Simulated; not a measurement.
Sc$_{2}$Co in space group I4/mcm (No. 140; Co on 4a, Sc on 8h), plane-wave PAW PBE, all energies at zero smearing, with the estimated change up to a 700 eV cutoff added, with one set of potentials and settings (totals compare only within such a set). Cell of 6 atoms (2 Co, 4 Sc): -18797.083 eV.

| element | reference phase | E (eV/atom) |
|---|---|---|
| Co | P6_3/mmc, 2 atoms in the cell, spin-polarised | -5126.1559 |
| Sc | P6_3/mmc, 2 atoms in the cell | -2135.8097 |

Formation energy per atom, worked out: (-18797.083 − 2×(-5126.1559) − 4×(-2135.8097))/6 = -0.255 eV/atom (-25 kJ per mol of atoms), at 0 K, without zero-point energy or fitted corrections.

Measured, for comparison: ΔH_f (eV/atom) -0.28 [room temperature; 298 K; as given in Amanda Wang, Ryan Kingsbury, Matthew McDermott et al., Scientific Reports (2021), doi:10.1038/s41598-021-94550-5] against -0.26. The calculation is for a static lattice.

The workflow started from an entry of the Crystallography Open Database (COD). Its standing as an ambient phase is unchecked. Symmetry was held in the PBE relaxation; its stability against distortions is not shown here. The workflow began spin-polarised and lost its moments. The references are the lowest solids computed at this level, not always the standard phases.

Potentials: the later of the program's two PAW sets.
